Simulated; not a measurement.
With PBE+D3(BJ) (plane waves, PAW), WS2 in the hexagonal phase (P6_3/mmc; W on 2c, S on 4f) relaxes to a = 3.154 Å, c = 12.135 Å. W has 6 nearest neighbours from 2.41 Å (trigonal prismatic); S has 3 nearest neighbours from 2.41 Å (trigonal pyramidal). Against the elements it lies at -0.88 eV/atom, with no fitted shifts.

It is gapped at this level: 0.88 eV (indirect). The valence maximum lies at Γ and the conduction minimum on the K–Γ line, 48 % of the way from K (6 equivalent valleys). Gap from PBE+D3(BJ) with spin–orbit coupling: 0.84 eV. The electron mass is 0.45, 0.52, 0.52 mₑ (principal values). The hole mass is 0.55, 0.55, 0.89 mₑ (principal values).

An equation-of-state fit gives a bulk modulus of 48.9 GPa.

Measured, for comparison: gap (eV) 1.35 [bulk 2H; room temperature; as given in Carlos M. O. Bastos, Rafael Besse, Juarez L. F. Da Silva et al., Physical Review Materials (2019), arXiv:1903.08112] against 0.88 (0.84 with spin–orbit coupling); a (Å) 3.153 [room temperature; 300 K; as given in arXiv:1605.07067] against 3.154; c (Å) 12.323 [room temperature; 300 K; as given in arXiv:1605.07067] against 12.135. The calculation is for a static lattice.

The PBE+D3(BJ) relaxation kept the symmetry of its start. The run is not spin-polarised. The references are the lowest solids computed at this level, not always the standard phases. Spin–orbit coupling is left out wherever it is not named.

Potentials: the earlier of the program's two PAW sets.
